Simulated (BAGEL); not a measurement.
# C3H9N (trimethylamine) at PBE0/cc-pVDZ (density fitting with cc-pvqz-jkfit)

Aim: the energy change on altering one bond length of C3H9N (trimethylamine) at PBE0/cc-pVDZ (density fitting with cc-pvqz-jkfit), from 2 runs. 

Program for the calculation: BAGEL 1.2.2.

**What was measured.**

NIST CCCBDB quotes, for the gas: dipole moment 0.61 D.

The results are compared with them further down.

### 1 The system as given

C3H9N: 13 atoms, total charge 0, spin state singlet. As SMILES, `CN(C)C`. The coordinates come from a PBE0-D4/def2-TZVP relaxation.

Bond lengths: C1–N2 1.442 Å, N2–C3 1.442 Å, N2–C4 1.442 Å, C1–H5 1.092 Å, C1–H6 1.093 Å, C1–H7 1.107 Å, C3–H8 1.092 Å, C3–H9 1.107 Å, C3–H10 1.093 Å, C4–H11 1.093 Å, C4–H12 1.092 Å, C4–H13 1.107 Å. Some angles: C1–N2–C3 111.4°, C1–N2–C4 111.4°, C3–N2–C4 111.4°, N2–C1–H5 109.9°, N2–C1–H6 109.9°, N2–C1–H7 112.8°, N2–C3–H8 109.9°, N2–C3–H9 112.8°, N2–C3–H10 109.9°, N2–C4–H11 109.9°.

### 2 A single-point energy at PBE0/cc-pVDZ (density fitting with cc-pvqz-jkfit)

Input file dft.json:

```json
{ "bagel": [

{
  "title": "molecule",
  "basis": "cc-pvdz.json",
  "df_basis": "cc-pvqz-jkfit",
  "angstrom": true,
  "geometry": [
    { "atom": "C", "xyz": [      -0.522820,       1.005090,      -0.781840 ] },
    { "atom": "N", "xyz": [      -0.423100,      -0.035750,       0.211080 ] },
    { "atom": "C", "xyz": [       0.540710,       0.298330,       1.230230 ] },
    { "atom": "C", "xyz": [      -0.132100,      -1.313070,      -0.391410 ] },
    { "atom": "H", "xyz": [      -1.297590,       0.752880,      -1.509620 ] },
    { "atom": "H", "xyz": [      -0.798390,       1.949050,      -0.305860 ] },
    { "atom": "H", "xyz": [       0.423440,       1.164740,      -1.332900 ] },
    { "atom": "H", "xyz": [       0.266300,       1.241860,       1.707720 ] },
    { "atom": "H", "xyz": [       1.567650,       0.404010,       0.831750 ] },
    { "atom": "H", "xyz": [       0.555960,      -0.478890,       1.997860 ] },
    { "atom": "H", "xyz": [      -0.906730,      -1.567240,      -1.118670 ] },
    { "atom": "H", "xyz": [      -0.117020,      -2.091720,       0.374760 ] },
    { "atom": "H", "xyz": [       0.843690,      -1.329290,      -0.913080 ] }
  ]
},

{ "title": "ks", "xc_func": "pbe0" },

{ "title": "print", "file": "orbitals.molden", "orbitals": true }

]}
```

The basis set cc-pVDZ is read from a file made from the Basis Set Exchange's data (not shown).

Run with:

```console
$ BAGEL_NUM_THREADS=1 BAGEL dft.json > dft.out
```

The log of the run:

```text
* using 1 threads per process

  ===============================================================
  ===============================================================

  *** Geometry ***

  { "atom" : "C", "xyz" : [     -0.987987,      1.899345,     -1.477463 ] },
  { "atom" : "N", "xyz" : [     -0.799543,     -0.067558,      0.398883 ] },
  { "atom" : "C", "xyz" : [      1.021794,      0.563762,      2.324798 ] },
  { "atom" : "C", "xyz" : [     -0.249633,     -2.481343,     -0.739658 ] },
  { "atom" : "H", "xyz" : [     -2.452090,      1.422737,     -2.852768 ] },
  { "atom" : "H", "xyz" : [     -1.508738,      3.683171,     -0.577992 ] },
  { "atom" : "H", "xyz" : [      0.800186,      2.201040,     -2.518816 ] },
  { "atom" : "H", "xyz" : [      0.503234,      2.346775,      3.227123 ] },
  { "atom" : "H", "xyz" : [      2.962429,      0.763468,      1.571780 ] },
  { "atom" : "H", "xyz" : [      1.050612,     -0.904971,      3.775408 ] },
  { "atom" : "H", "xyz" : [     -1.713471,     -2.961654,     -2.113980 ] },
  { "atom" : "H", "xyz" : [     -0.221136,     -3.952778,      0.708194 ] },
  { "atom" : "H", "xyz" : [      1.594343,     -2.511994,     -1.725471 ] },

  Number of auxiliary basis functions:      883

  Since a DF basis is specified, we compute 2- and 3-index integrals:
    o Being stored without compression. Storage requirement is 0.072 GB

  Number of basis functions:      101
  Number of electrons      :       34

    * METHOD: MOLECULE                             0.84

  *** Kohn-Sham DFT ***

    * Removing 25975 points whose weight is below 1.00e-10
    * Grid points: 167803

  === Nuclear Repulsion ===
   139.2860301424

       - DIIS with orbital gradients will be used.

  === KS iteration (pbe0 / cc-pvdz.json) ===
      0       -139.31151607          0.12615762           0.60
      1       -145.37283822          0.13526888           0.56
      2       -141.03631562          0.19441062           0.57
      3       -170.79262029          0.06315023           0.58
      4       -173.21122576          0.03779328           0.57
      5       -174.05785636          0.01854456           0.57
      6       -174.23052130          0.00632291           0.56
      7       -174.26076624          0.00109469           0.60
      8       -174.26161531          0.00020294           0.57
      9       -174.26164029          0.00006219           0.58
     10       -174.26164277          0.00001052           0.58
     11       -174.26164283          0.00000192           0.58
     12       -174.26164283          0.00000021           0.57
     13       -174.26164283          0.00000022           0.59
     14       -174.26164283          0.00000002           0.57
     15       -174.26164283          0.00000001           0.56
    * SCF iteration converged.

    * Permanent dipole moment:
           (   -0.144318,    -0.012176,     0.071996) a.u.

    * METHOD: KS                                  10.40

    * METHOD: PRINT                                0.02

  ===============================================================
```

Wall time 12 s (1 thread of Arm Neoverse V2, shared host); peak memory 0.76 GiB.

### 3 The distorted shape

Input file input.json:

```json
{ "bagel" : [

{
  "title" : "molecule",
  "basis" : "cc-pvdz.json",
  "df_basis" : "cc-pvqz-jkfit",
  "angstrom" : "true",
  "geometry" : [
    { "atom" : "C", "xyz" : [      -0.481651,       0.863534,      -0.853477 ] },
    { "atom" : "N", "xyz" : [      -0.381931,      -0.177306,       0.139443 ] },
    { "atom" : "C", "xyz" : [       0.581879,       0.156774,       1.158593 ] },
    { "atom" : "C", "xyz" : [      -0.090931,      -1.454626,      -0.463047 ] },
    { "atom" : "H", "xyz" : [      -1.256421,       0.611324,      -1.581257 ] },
    { "atom" : "H", "xyz" : [      -0.757221,       1.807494,      -0.377497 ] },
    { "atom" : "H", "xyz" : [       0.464609,       1.023184,      -1.404537 ] },
    { "atom" : "H", "xyz" : [       0.266300,       1.241860,       1.707720 ] },
    { "atom" : "H", "xyz" : [       1.608819,       0.262454,       0.760113 ] },
    { "atom" : "H", "xyz" : [       0.597129,      -0.620446,       1.926223 ] },
    { "atom" : "H", "xyz" : [      -0.865561,      -1.708796,      -1.190307 ] },
    { "atom" : "H", "xyz" : [      -0.075851,      -2.233276,       0.303123 ] },
    { "atom" : "H", "xyz" : [       0.884859,      -1.470846,      -0.984717 ] }
  ]
},

{ "title" : "ks", "xc_func" : "pbe0" },

{ "title" : "print", "file" : "orbitals.molden", "orbitals" : "true" }

]}
```

The basis set cc-pVDZ is read from a file made from the Basis Set Exchange's data (not shown).

Run with:

```console
$ BAGEL_NUM_THREADS=1 BAGEL input.json > input.out
```

The log of the run:

```text
* using 1 threads per process

  ===============================================================
  ===============================================================

  *** Geometry ***

  { "atom" : "C", "xyz" : [     -0.910188,      1.631843,     -1.612838 ] },
  { "atom" : "N", "xyz" : [     -0.721745,     -0.335060,      0.263509 ] },
  { "atom" : "C", "xyz" : [      1.099592,      0.296260,      2.189423 ] },
  { "atom" : "C", "xyz" : [     -0.171835,     -2.748845,     -0.875032 ] },
  { "atom" : "H", "xyz" : [     -2.374292,      1.155235,     -2.988143 ] },
  { "atom" : "H", "xyz" : [     -1.430940,      3.415669,     -0.713366 ] },
  { "atom" : "H", "xyz" : [      0.877984,      1.933538,     -2.654190 ] },
  { "atom" : "H", "xyz" : [      0.503234,      2.346775,      3.227123 ] },
  { "atom" : "H", "xyz" : [      3.040227,      0.495966,      1.436405 ] },
  { "atom" : "H", "xyz" : [      1.128410,     -1.172473,      3.640034 ] },
  { "atom" : "H", "xyz" : [     -1.635673,     -3.229156,     -2.249354 ] },
  { "atom" : "H", "xyz" : [     -0.143338,     -4.220280,      0.572819 ] },
  { "atom" : "H", "xyz" : [      1.672141,     -2.779496,     -1.860845 ] },

  Number of auxiliary basis functions:      883

  Since a DF basis is specified, we compute 2- and 3-index integrals:
    o Being stored without compression. Storage requirement is 0.072 GB

  Number of basis functions:      101
  Number of electrons      :       34

    * METHOD: MOLECULE                             0.85

  *** Kohn-Sham DFT ***

    * Removing 25750 points whose weight is below 1.00e-10
    * Grid points: 168028

  === Nuclear Repulsion ===
   138.6657306906

       - DIIS with orbital gradients will be used.

  === KS iteration (pbe0 / cc-pvdz.json) ===
      0       -139.27127831          0.12651795           0.60
      1       -145.13549773          0.13336614           0.58
      2       -140.85463023          0.19369354           0.58
      3       -170.46217501          0.06501834           0.58
      4       -173.14169103          0.03883673           0.58
      5       -174.00511948          0.01992867           0.58
      6       -174.21223358          0.00702013           0.60
      7       -174.24888800          0.00156018           0.57
      8       -174.25051270          0.00039141           0.58
      9       -174.25060040          0.00012612           0.58
     10       -174.25061075          0.00002158           0.57
     11       -174.25061102          0.00000731           0.58
     12       -174.25061105          0.00000110           0.56
     13       -174.25061105          0.00000076           0.56
     14       -174.25061105          0.00000022           0.57
     15       -174.25061105          0.00000015           0.60
     16       -174.25061105          0.00000001           0.59
     17       -174.25061105          0.00000000           0.59
    * SCF iteration converged.

    * Permanent dipole moment:
           (   -0.150565,     0.037634,     0.112875) a.u.

    * METHOD: KS                                  11.63

    * METHOD: PRINT                                0.02

  ===============================================================
```

Wall time 13 s (1 thread of Arm Neoverse V2, shared host); peak memory 0.76 GiB.

### 4 Outcome

At PBE0/cc-pVDZ (density fitting with cc-pvqz-jkfit):

```
                                                         quantity          value
                                        first shape: total energy  -174.26164 Eh
                                       first shape: dipole moment         0.41 D
                                         first shape: HOMO energy       -5.95 eV
                                         first shape: LUMO energy        1.85 eV
                                       first shape: HOMO–LUMO gap        7.81 eV
                                    distorted shape: total energy  -174.25061 Eh
                                   distorted shape: dipole moment         0.49 D
                                     distorted shape: HOMO energy       -5.99 eV
                                     distorted shape: LUMO energy        1.68 eV
                                   distorted shape: HOMO–LUMO gap        7.66 eV
energy change with the C3–H8 bond stretched from 1.092 to 1.256 Å       0.300 eV
```

What this shows: With the C3–H8 bond stretched from 1.092 to 1.256 Å the energy rises by 0.30 eV (6.9 kcal/mol). The first shape isn't relaxed at this level, so the change isn't measured from a minimum. The measured dipole moment is 0.61 D (NIST CCCBDB); the computed value is 0.20 D (33 %) too low.
